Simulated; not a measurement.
# SiNH₅ (singlet): inputs that go wrong at distance N1–H4 along a hydrogen transfer = 0.942 Å

2 inputs are run for SiNH₅ (singlet) as typed; the log has to tell whether the result can be used and what must change.

Method: the settings change from run to run; program: unnamed code, Gaussian basis.

3 further runs of the same task are left out: 2 that didn't finish, 1 set aside as unsound or not needed.

### 1 The geometry

The geometry derives from fragments relaxed apart (PBE0/def2-TZVP) and kept rigid, so it is no stationary point. A hydrogen atom is moved between rigid fragments.

7 atoms, charge 0, spin multiplicity 1.

Atoms are counted from 1 here; the program's logs count them from 0.

Bond lengths: N1–H2 1.012 Å, N1–H3 1.012 Å, N1–H4 0.942 Å, Si5–H6 1.526 Å, Si5–H7 1.526 Å. Angles: H2–N1–H3 107.1°, H2–N1–H4 107.1°, H3–N1–H4 107.1°, H6–Si5–H7 91.2°.

Geometry (Å):

```xyz
7
H5NSi
N    -1.8429    0.0253   -0.0188
H    -2.1402    0.9931   -0.0188
H    -2.1402   -0.3770    0.8614
H    -0.9009    0.0253   -0.0188
Si    0.9901    0.0253   -0.0188
H     1.6022   -0.8490    1.0712
H     1.6022   -0.8490   -1.1088
```

### 2 Attempt 1

File in.yaml:

```yaml
crystal:
  periodic: [false, false, false]
  atoms:
    - {symbol: N, position_ang: [-1.842945, 0.025300, -0.018825]}
    - {symbol: H, position_ang: [-2.140225, 0.993134, -0.018825]}
    - {symbol: H, position_ang: [-2.140224, -0.376999, 0.861435]}
    - {symbol: H, position_ang: [-0.900945, 0.025300, -0.018825]}
    - {symbol: Si, position_ang: [0.990055, 0.025300, -0.018825]}
    - {symbol: H, position_ang: [1.602236, -0.848984, 1.071187]}
    - {symbol: H, position_ang: [1.602235, -0.848984, -1.108837]}
basis:
  gaussian: {orbitals: cc-pVDZ}
correlation: {method: fic_mrcisd_q, electrons: outside_noble_gas, active_space: {window: {electrons: 6, orbitals: 2}}}
scf: {lower_state_search: off}
```

Command:

```bash
dft run in.yaml --threads 1 --pin off --events-out ev --progress --plain --max-ram 2393MiB
```

What it wrote:

```text
Functional definition: HF
  name "HF"
  cite "Fock, Z. Phys. 61, 126 (1930) doi:10.1007/BF01340294"
  parent pbe
  exchange = exact_x
  correlation = 0
these checks for a lower state are left out or cut short: stability, starts, cluster_reference, orbital_swaps, neighbouring_geometries, increment
533 factors; integrals over basis functions are off by at most 1.3e-3 eV
mean field evaluation 1: about -9417.7982 eV, gradient 3.0e1 eV
mean field evaluation 2: about -9417.7998 eV, gradient 3.0e1 eV
mean field evaluation 4: about -9419.9778 eV, gradient 2.3e0 eV
mean field evaluation 8: about -9420.0224 eV, gradient 1.2e-1 eV
mean field -9420.02288746 eV, -346.1794559933 hartree, gradient 1.8e-6 eV, S^2 0.000000; 0 other end points of the search recorded, 0 dependent functions left out
reference -9420.02288746 eV, -346.1794559933 hartree; 13, 13 occupied and 44, 44 virtual orbitals, 533 factors
Error: 6 electrons in 2 orbitals form no window around the highest filled level of the reference
```

It took 0.24 s on 1 thread of Arm Neoverse V2, shared host.

What is wrong: The run stopped with an error. The active window can't be built from these electrons and orbitals. Fix: choose counts that fit the spin, the electrons and the basis.

### 3 Attempt 2

File in.yaml:

```yaml
crystal:
  periodic: [false, false, false]
  atoms:
    - {symbol: N, position_ang: [-1.842945, 0.025300, -0.018825]}
    - {symbol: H, position_ang: [-2.140225, 0.993134, -0.018825]}
    - {symbol: H, position_ang: [-2.140224, -0.376999, 0.861435]}
    - {symbol: H, position_ang: [-0.900945, 0.025300, -0.018825]}
    - {symbol: Si, position_ang: [0.990055, 0.025300, -0.018825]}
    - {symbol: H, position_ang: [1.602236, -0.848984, 1.071187]}
    - {symbol: H, position_ang: [1.602235, -0.848984, -1.108837]}
basis:
  gaussian: {orbitals: 6-31G}
magnetization: {spin_polarized: false}
correlation: {method: mp2, frozen_orbitals: {"N": 9}}
```

Launched as before.

What it wrote:

```text
Functional definition: HF
  name "HF"
  cite "Fock, Z. Phys. 61, 126 (1930) doi:10.1007/BF01340294"
  parent pbe
  exchange = exact_x
  correlation = 0
Error: "frozen_orbitals" has no count for H
```

It took 0.03 s on 1 thread of Arm Neoverse V2, shared host.

Diagnosis: The run was refused. The frozen-orbital counts are incomplete or too large. To mend it, leave frozen_orbitals out, or give each element a count that its core has.

### 4 How the runs ended

```tsv
attempt	level	ended	cause	time
1	MRCISD+Q(6,2)/cc-pVDZ	stopped by an error	the active window can't be built from these electrons and orbitals	0.24 s
2	MP2 on RHF/6-31G	refused	the frozen-orbital counts are incomplete or too large	0.03 s
```

1 stopped by an error, 1 refused.
